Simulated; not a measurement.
Energy ranking of ReB structures

The calculation used an electronic-structure code, DFT PBE, scalar-relativistic, plane waves, PAW. Settings: cutoff 420 eV, Γ-centred meshes no coarser than 0.19 Å⁻¹ for metals and 0.3 Å⁻¹ for insulators (2π included), Gaussian smearing.

Temperature and zero-point effects are left out. Larger cells and other orderings weren't all tried, so the list isn't exhaustive. The k mesh leaves about 4 meV/atom of noise in metals. Spin–orbit coupling is left out. No run is spin-polarised.

| # | started from | space group | atoms | V (Å³/atom) | ΔE (meV/atom) | gap on mesh (eV) | rattle test |
| --- | --- | --- | --- | --- | --- | --- | --- |
| 1 | a rattled cell | C2/c (No. 15) | 4 | 11.1 | 0 | 0.00 | - |
| 2 | rock salt type | Fm-3m (No. 225) | 2 | 10.8 | 51 | 0.00 | falls lower |

The lowest structure: Space group C2/c (No. 15), monoclinic, a = 5.289 Å, b = 2.976 Å, c = 5.780 Å, β = 102.9°. Around Re lie 4 B at 2.09–2.19 Å and 2 B at 2.50 Å (next Re at 2.98 Å); B is coordinated by 4 Re at 2.09–2.19 Å and 2 Re at 2.50 Å (next B at 2.98 Å). Its energy against the elements is 0.15 eV/atom, so it is unstable even against them. Energies over the elements count from the lowest elemental structures computed at the same level, with no empirical corrections.

```xyz
4
Lattice="2.6445 -1.4878 0.0000 2.6445 1.4878 0.0000 -1.2860 0.0000 5.6346" Properties=species:S:1:pos:R:3 pbc="T T T"
Re    2.3230   -1.0572    1.4087
Re    1.6799    1.0572    4.2260
B     0.6792   -0.7439    2.8173
B     1.3222    0.7439    0.0000
```

The second: Space group Fm-3m (No. 225), cubic, a = 4.417 Å. Re has 6 B at 2.21 Å; around B lie 6 Re at 2.21 Å.

Timing: 8 of the runs behind this (inputs of 2 to 12 atoms) took 0.82 s to 3.8 min of wall time each (median 23 s), on 1 to 8 threads of various AMD EPYC and Intel Xeon processors (where recorded). Launch command of the longest: `dft run input.yaml --threads 1 --pin off --max-ram 2560MiB --backend cpu --events-out ev --progress --plain --runs-dir out`. Some hosts were shared, so the times are rough. The program was a development build.
